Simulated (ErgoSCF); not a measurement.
# PBE0/DunningDZ run of H2S (SMILES S)

What is the energy change on altering one bond length of H2S at PBE0/DunningDZ? 

The results are computed with ErgoSCF 3.8.

2 further runs of the same task are left out: 1 that didn't finish, 1 set aside as unsound or not needed.

**Experimental background.**

NIST CCCBDB quotes, for the gas: dipole moment 0.97 D.

The results are compared with them further down.

### 1 The structure to begin with

H2S has 3 atoms, charge 0, and is taken as a singlet. As SMILES, `S`. The coordinates come from a PBE0-D4/def2-TZVP relaxation.

Bond lengths: S1–H2 1.341 Å, S1–H3 1.341 Å. Angles: H2–S1–H3 92.3°.

### 2 A single-point energy at PBE0/DunningDZ

Contents of input.ego:

```
set_nthreads(1)
molecule_inline
S      0.93635929    -0.53025715     0.46090420
H      0.18500419     1.88537975     0.30689152
H     -1.12136348    -1.35512260    -0.76779572
EOF
scf.output_mulliken_pop = 1
scf.max_number_of_iterations = 150
tmpdir = "."
charge = 0
XC.type = "LMG"
basis = "DunningDZ"
run "PBE0"
```

Started as:

```bash
ergo input.ego
```

What it wrote, cut to the lines that bear on the results:

```text
[...]
INDF Weighted mixed functional:
[...]
INSC Energy   1 =       -299.52258903852
[...]
INDE PURIFICATION CONVERGED after 37 iterations
[...]
INDE PURIFICATION CONVERGED after 48 iterations
[...]
INDE PURIFICATION CONVERGED after 41 iterations
[...]
INDE PURIFICATION CONVERGED after 41 iterations
[...]
INDE E(LUMO) - E(HOMO) <=          0.33606640438 =          9.14483277766 eV
[...]
INSC Energy  10 =       -399.18863087097  ( diff     -0.000000000000512 )
[...]
RESC CONVERGED after  10 iterations.
RESC FINAL ENERGY:       -399.18863087097
[...]
INSC SCF: dipole_moment_x [atomic units] =      -0.59250820
INSC SCF: dipole_moment_y [atomic units] =       0.33557670
INSC SCF: dipole_moment_z [atomic units] =      -0.29164644
[...]
```

Wall time 1.6 s (1 thread of Arm Neoverse N1, shared host); peak memory 0.26 GiB.

### 3 The distorted shape at the same level

Contents of input.ego:

```
# H2S, PBE0
set_nthreads(1)
molecule_inline
S    1.14214291  -0.44776683   0.58377986
H    0.39078780   1.96787008   0.42976718
H   -1.12136348  -1.35512260  -0.76779572
EOF
scf.max_number_of_iterations = 150
XC.type = "LMG"
scf.output_mulliken_pop = 1
tmpdir = "."
spin_polarization = 0
basis = "DunningDZ"
run "PBE0"
```

Started as:

```bash
ergo input.ego
```

What it wrote, cut to the lines that bear on the results:

```text
[...]
INDF Weighted mixed functional:
[...]
INSC Energy   1 =       -299.39078667620
[...]
INDE PURIFICATION CONVERGED after 37 iterations
[...]
INDE PURIFICATION CONVERGED after 49 iterations
[...]
INDE PURIFICATION CONVERGED after 43 iterations
[...]
INDE PURIFICATION CONVERGED after 43 iterations
[...]
INDE E(LUMO) - E(HOMO) <=          0.35218200413 =          9.58336058902 eV
[...]
INSC Energy  11 =       -399.18509788561  ( diff     -0.000000000000568 )
[...]
RESC CONVERGED after  11 iterations.
RESC FINAL ENERGY:       -399.18509788561
[...]
INSC SCF: dipole_moment_x [atomic units] =      -0.56155866
INSC SCF: dipole_moment_y [atomic units] =       0.34865808
INSC SCF: dipole_moment_z [atomic units] =      -0.27309285
[...]
```

Wall time 1.7 s (1 thread of Arm Neoverse N1, shared host); peak memory 0.26 GiB.

### 4 Summary of results

Level: PBE0/DunningDZ.

| quantity | value |
| --- | --- |
| first shape: total energy | -399.18863 Eh |
| first shape: dipole moment | 1.88 D |
| distorted shape: total energy | -399.18510 Eh |
| distorted shape: dipole moment | 1.82 D |
| energy change with the S1–H3 bond stretched from 1.341 to 1.475 Å | 0.096 eV |

With the S1–H3 bond stretched from 1.341 to 1.475 Å the energy rises by 0.10 eV (2.2 kcal/mol). The first shape isn't relaxed at this level, so the change isn't measured from a minimum. Mulliken charges (first shape) run from -0.22 on S1 to +0.11 on H3; they depend strongly on the basis. Experiment gives 0.97 D for the dipole moment (NIST CCCBDB), so the computed value is 0.91 D (94 %) too high.
